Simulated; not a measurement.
A calculation on tetradymite Bi2Se3 returned lattice constant a 4.190 Å, lattice parameter c 31.380 Å, equilibrium volume per atom 31.88 Å³/atom, formation enthalpy -0.392 eV/atom.

For reference: lattice constant a 4.143 Å (measured, temperature not stated, no zero-point or thermal correction; as tabulated in Luo et al. (2012), arXiv:1308.1523); lattice parameter c 28.636 Å (measured, temperature not stated, no zero-point or thermal correction; as tabulated in Luo et al. (2012), arXiv:1308.1523); formation enthalpy -0.291 ± 0.007 eV/atom (measured, 298 K, copied from a table, unchecked, not corrected to a static lattice; as tabulated in Wang et al. (2021), doi:10.1038/s41598-021-94550-5).

Which level of theory produced these numbers?
A. r²SCAN
B. PBE
C. r²SCAN-D4
D. rVV10

B, PBE

The others give: r²SCAN 4.164 Å, 30.201 Å, 30.26 Å³/atom, -0.431 eV/atom; rVV10 4.232 Å, 28.990 Å, 29.98 Å³/atom, -0.385 eV/atom; r²SCAN-D4 4.149 Å, 29.497 Å, 29.31 Å³/atom, -0.440 eV/atom.

Unless a cell is named, each level is at its own relaxed cell (PBE 31.80, r²SCAN 30.24, r²SCAN-D4 29.31, rVV10 29.98 Å³/atom).

Caveats: for a layered or molecular solid the relaxed cell lies over 5 % above the published volume, where the minimum can be shallow (r²SCAN, PBE, rVV10); the cell comes from a level without a dispersion term, which matters for the spacing of layers, chains or molecules (r²SCAN, PBE). The program's density-functional and Hartree–Fock values are scalar-relativistic unless marked +SOC, with PAW data made under PBE.
